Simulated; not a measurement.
With LDA (plane waves, PAW), Au in the fcc (Cu type) structure (Fm-3m) relaxes to a = 4.046 Å. Au has 12 nearest neighbours from 2.86 Å (cuboctahedral).

Electronic character: metallic (no gap).

Measured, for comparison: a (Å) 4.062 [static lattice; 0 K; as given in Daniel Mejia-Rodriguez, S. B. Trickey, Physical review. B. (2018), arXiv:1807.09216] against 4.046. The calculation is for a static lattice.

Symmetry was held in the LDA relaxation. Scalar-relativistic: spin–orbit coupling is off unless named, which matters more the heavier the elements.

Potentials: the earlier of the program's two PAW sets. The files were generated under PBE; for other functionals the program regenerates the frozen cores, and for LDA and PBEsol the local potential too.
